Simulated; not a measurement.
# AlSiH (triplet): one geometry, many settings at distance Si1–Al2 = 7.962 Å

What do other methods and options give for AlSiH (triplet) at this geometry, and how long do they take?

Method: the settings change from run to run; program: unnamed code, Gaussian basis.

17 further runs of the same task are left out: 13 that didn't finish, 4 set aside as unsound or not needed.

### Step 1. What is computed

The geometry derives from a PBE0/def2-TZVP stationary point (not a proven minimum). One bond is set to the value named and the two fragments are kept rigid.

3 atoms, charge 0, spin multiplicity 3.

Atoms are counted from 1 here; the program's logs count them from 0.

Bond lengths: Al2–H3 1.599 Å.

Geometry (Å):

```
Si    0.00000    0.00000    5.84096
Al    0.00000    0.00000   -2.12105
H     0.00000    0.00000   -3.71991
```

### Step 2. CCSDT(Q)/B on ROHF/6-31G

in.yaml

```yaml
crystal:
  periodic: [false, false, false]
  atoms:
    - {symbol: Si, position_ang: [0.000000, 0.000000, 5.840955]}
    - {symbol: Al, position_ang: [0.000000, 0.000000, -2.121045]}
    - {symbol: H, position_ang: [0.000000, 0.000000, -3.719911]}
basis:
  gaussian: {orbitals: 6-31G}
magnetization: {spin_polarized: false, initial_magnetization: 2}
correlation: {method: ccsdt_q_b, electrons: valence}
accuracy: high
scf: {lower_state_search: full}
```

Run with:

```console
$ dft run in.yaml --threads 1 --pin off --events-out ev --progress --plain --max-ram 2393MiB
```

The log of the run (excerpt; [...] marks lines left out):

```text
Functional definition: HF
  name "HF"
  cite "Fock, Z. Phys. 61, 126 (1930) doi:10.1007/BF01340294"
  parent pbe
[...]
529 factors; integrals over basis functions are off by at most 3.4e-9 eV
[...]
mean field -14456.14944780 eV, -531.2536934766 hartree, gradient 4.2e-9 eV, S^2 2.000000; 18 other end points of the search recorded, 0 dependent functions left out
[...]
determinant -14456.14944780 eV, -531.2536934766 hartree, with singles and doubles -14458.02360820 eV, -531.3225676011 hartree
determinant -14456.14098820 eV, -531.2533825922 hartree, with singles and doubles -14458.01699134 eV, -531.3223244357 hartree
determinant -14453.42146166 eV, -531.1534418349 hartree, with singles and doubles -14455.29191197 eV, -531.2221796161 hartree
determinant -14453.41637995 eV, -531.1532550857 hartree, with singles and doubles -14455.28873844 eV, -531.2220629910 hartree
determinant -14453.41441597 eV, -531.1531829108 hartree, with singles and doubles -14455.28702360 eV, -531.2219999717 hartree
determinant -14456.14944780 eV, -531.2536934766 hartree, with singles and doubles -14458.02373623 eV, -531.3225723061 hartree
determinant -14456.14098820 eV, -531.2533825922 hartree, with singles and doubles -14458.01712276 eV, -531.3223292656 hartree
10 core orbitals not correlated: weight in the atoms' cores, before any rotation towards them, 1.000 or more for the frozen orbitals, at most 0.000 for the correlated occupied ones
reference -14456.14944780 eV, -531.2536934766 hartree; 5, 3 occupied and 13, 15 virtual orbitals, 529 factors
second order -1.17846585 eV of doubles, -0.00000209 eV of singles
cycle   1  -1.58901758 eV  change   -4.1e-1 eV  update   7.5e-2
[...]
cycle  31  -1.88950880 eV  change   3.5e-11 eV  update  9.6e-10
perturbative correction -0.00103348 eV, -0.0000379796 hartree
Total energy: -14458.03999008 eV, -531.3231696240 hartree
```

It took 5.5 s on 1 thread of Arm Neoverse V1, shared host.

From the report: correlation -1.8905 eV; T1 0.011; largest double amplitude 0.11.

### Step 3. BCCD on UHF/6-31G

in.yaml

```yaml
crystal:
  periodic: [false, false, false]
  atoms:
    - {symbol: Si, position_ang: [0.000000, 0.000000, 5.840955]}
    - {symbol: Al, position_ang: [0.000000, 0.000000, -2.121045]}
    - {symbol: H, position_ang: [0.000000, 0.000000, -3.719911]}
basis:
  gaussian: {orbitals: 6-31G}
magnetization: {spin_polarized: true, initial_magnetization: 2}
correlation: {method: bccd, electrons: outside_noble_gas}
output: {forces: true}
```

The command is unchanged.

The log of the run (excerpt; [...] marks lines left out):

```text
Functional definition: HF
  name "HF"
  cite "Fock, Z. Phys. 61, 126 (1930) doi:10.1007/BF01340294"
  parent pbe
[...]
310 factors; integrals over basis functions are off by at most 1.5e-4 eV
[...]
mean field -14456.15042292 eV, -531.2537293115 hartree, gradient 4.2e-9 eV, S^2 2.042343; 30 other end points of the search recorded, 0 dependent functions left out
determinant -14456.15042292 eV, -531.2537293115 hartree, with singles and doubles -14458.01977863 eV, -531.3224268669 hartree
determinant -14456.14227431 eV, -531.2534298558 hartree, with singles and doubles -14458.01275341 eV, -531.3221686948 hartree
determinant -14456.14225320 eV, -531.2534290798 hartree, with singles and doubles -14458.01277676 eV, -531.3221695530 hartree
determinant -14456.14113661 eV, -531.2533880459 hartree, with singles and doubles -14458.01710287 eV, -531.3223285344 hartree
[...]
determinant -14456.14113661 eV, -531.2533880459 hartree, with singles and doubles -14458.01723489 eV, -531.3223333860 hartree
10 core orbitals not correlated: weight in the atoms' cores, before any rotation towards them, 1.000 or more for the frozen orbitals, at most 0.000 for the correlated occupied ones
reference -14456.15042292 eV, -531.2537293115 hartree; 5, 3 occupied and 13, 15 virtual orbitals, 310 factors
second order -1.15861642 eV of doubles, -0.00000000 eV of singles
cycle   1  -1.88076810 eV  change   -7.4e-3 eV  update   6.1e-3
[...]
cycle  15  -1.87396928 eV  change   2.6e-10 eV  update   2.0e-9
[...]
Total energy: -14458.02439220 eV, -531.3225964125 hartree
Atom 0 at     0.000000     0.000000     5.840955 Å, force    -0.000000     0.000000    -0.003090 eV/Å
Atom 1 at     0.000000     0.000000    -2.121045 Å, force     0.000000    -0.000000     1.329939 eV/Å
Atom 2 at     0.000000     0.000000    -3.719911 Å, force    -0.000000     0.000000    -1.326849 eV/Å
Dipole moment:    -0.000000     0.000000    -0.074555 e Å
```

It took 4.8 s on 1 thread of Arm Neoverse V1, shared host.

From the report: ⟨S²⟩ of the determinant 2.042 (pure triplet: 2.00); correlation -1.8740 eV; largest double amplitude 0.11.

### Step 4. CCSD(T)/6-31G

in.yaml, as its differences from that of step 3:

```diff
@@ -8,4 +8,6 @@
   gaussian: {orbitals: 6-31G}
-magnetization: {spin_polarized: true, initial_magnetization: 2}
-correlation: {method: bccd, electrons: outside_noble_gas}
+magnetization: {spin_polarized: false, initial_magnetization: 2}
+hamiltonian: {xc: {name: r2SCAN}}
+correlation: {method: ccsd_t, electrons: valence}
+scf: {lower_state_search: off}
 output: {forces: true}
```

Launched as before.

The log of the run (excerpt; [...] marks lines left out):

```text
Functional definition: r2SCAN
  name "r2SCAN"
  cite "Furness, Kaplan, Ning, Perdew & Sun, J. Phys. Chem. Lett. 11, 8208 (2020) doi:10.1021/acs.jpclett.0c02405"
  cite "Furness, Kaplan, Ning, Perdew & Sun, J. Phys. Chem. Lett. 11, 9248 (2020) doi:10.1021/acs.jpclett.0c03077"
  parent r2scan
[...]
310 factors; integrals over basis functions are off by at most 1.5e-4 eV
[...]
mean field -14482.68423119 eV, -532.2288287803 hartree, gradient 7.3e-10 eV, S^2 2.000000; 0 other end points of the search recorded, 0 dependent functions left out
10 core orbitals not correlated: weight in the atoms' cores, before any rotation towards them, 1.000 or more for the frozen orbitals, at most 0.000 for the correlated occupied ones
reference -14456.03541684 eV, -531.2495029162 hartree; 5, 3 occupied and 13, 15 virtual orbitals, 310 factors
second order -1.21203149 eV of doubles, -0.04676541 eV of singles
cycle   1  -1.66526210 eV  change   -4.1e-1 eV  update   7.3e-2
[...]
cycle   4  -1.93486932 eV  change   -1.4e-9 eV  update   2.2e-9
perturbative correction -0.00976032 eV, -0.0003586853 hartree
[...]
Total energy: -14457.98004648 eV, -531.3209667373 hartree
Atom 0 at     0.000000     0.000000     5.840955 Å, force    -0.000000     0.000000    -0.003134 eV/Å
Atom 1 at     0.000000     0.000000    -2.121045 Å, force     0.000000    -0.000000     1.332149 eV/Å
Atom 2 at     0.000000     0.000000    -3.719911 Å, force    -0.000000     0.000000    -1.329015 eV/Å
Dipole moment:    -0.000000     0.000000    -0.075068 e Å
Checks for a lower state left out: starts, cluster_reference, orbital_swaps, neighbouring_geometries, increment
```

Wall time 8.5 s (1 thread of Arm Neoverse V1, shared host).

From the report: correlation -1.9446 eV; T1 0.011; largest double amplitude 0.11. The orbitals are Kohn-Sham ones, so correlation energy and T1 don't compare with those on Hartree-Fock orbitals.

### Step 5. CCSDT(Q)/cc-pVDZ

in.yaml

```yaml
crystal:
  periodic: [false, false, false]
  atoms:
    - {symbol: Si, position_ang: [0.000000, 0.000000, 5.840955]}
    - {symbol: Al, position_ang: [0.000000, 0.000000, -2.121045]}
    - {symbol: H, position_ang: [0.000000, 0.000000, -3.719911]}
basis:
  gaussian: {orbitals: cc-pVDZ}
magnetization: {spin_polarized: false, initial_magnetization: 2}
hamiltonian: {xc: {name: PBE}}
correlation: {method: ccsdt_q, electrons: valence}
accuracy: high
output: {forces: true}
```

The command is unchanged.

The log of the run (excerpt; [...] marks lines left out):

```text
Functional definition: PBE
  name "PBE"
  cite "Perdew, Burke & Ernzerhof, Phys. Rev. Lett. 77, 3865 (1996) doi:10.1103/PhysRevLett.77.3865"
  parent pbe
[...]
723 factors; integrals over basis functions are off by at most 4.9e-8 eV
[...]
mean field -14477.71060537 eV, -532.0460514025 hartree, gradient 2.5e-8 eV, S^2 2.000000; 9 other end points of the search recorded, 0 dependent functions left out
[...]
10 core orbitals not correlated: weight in the atoms' cores, before any rotation towards them, 1.000 or more for the frozen orbitals, at most 0.000 for the correlated occupied ones
reference -14457.15160312 eV, -531.2905220055 hartree; 5, 3 occupied and 26, 28 virtual orbitals, 723 factors
second order -2.73964742 eV of doubles, -0.16218148 eV of singles
cycle   1  -3.62670707 eV  change   -7.3e-1 eV  update   8.6e-2
[...]
cycle  29  -4.05016218 eV  change  -5.2e-10 eV  update  7.9e-10
perturbative correction -0.00191699 eV, -0.0000704481 hartree
[...]
Total energy: -14461.20368229 eV, -531.4394331683 hartree
Atom 0 at     0.000000     0.000000     5.840955 Å, force     0.000000    -0.000000    -0.002493 eV/Å
Atom 1 at     0.000000     0.000000    -2.121045 Å, force    -0.000000    -0.000000     0.718848 eV/Å
Atom 2 at     0.000000     0.000000    -3.719911 Å, force     0.000000    -0.000000    -0.716355 eV/Å
Dipole moment:     0.000000     0.000000    -0.044311 e Å
```

Wall time 1.9 min (1 thread of Arm Neoverse V1, shared host); peak memory 1 GiB.

From the report: correlation -4.0521 eV; T1 0.020; largest double amplitude 0.11. The orbitals are Kohn-Sham ones, so correlation energy and T1 don't compare with those on Hartree-Fock orbitals.

### Step 6. All runs side by side

Where basis and cores are those of an earlier FCI/6-31G run (-14458.0405 eV), and the state is the same kind, the miss against it is given.

```tsv
level	correlated	functions	energy (eV)	from FCI (meV)	time
CCSDT(Q)/B on ROHF/6-31G	valence	28	-14458.0400	0.5	5.5 s
BCCD on UHF/6-31G	outside noble gas	28	-14458.0244	16.1	4.8 s
CCSD(T)/6-31G (on r2SCAN orbitals)	valence	28	-14457.9800	60.5	8.5 s
CCSDT(Q)/cc-pVDZ (on PBE orbitals)	valence	41	-14461.2037		1.9 min
```

### Step 7. Summary of results

| quantity | value |
| --- | --- |
| runs | 4 |
| quickest | BCCD on UHF/6-31G, 4.8 s |
| slowest | CCSDT(Q)/cc-pVDZ (on PBE orbitals), 1.9 min |

What this shows: Total energies in different bases, with other cores or another treatment of relativity can't be set against each other. CCSDT(Q)/cc-pVDZ (on PBE orbitals) took 24 times as long as BCCD on UHF/6-31G; the jobs differ in more than the method. Among the correlated runs with a miss given, it spans +1 to +60 meV. Cores frozen from Kohn-Sham orbitals shift the total energy.
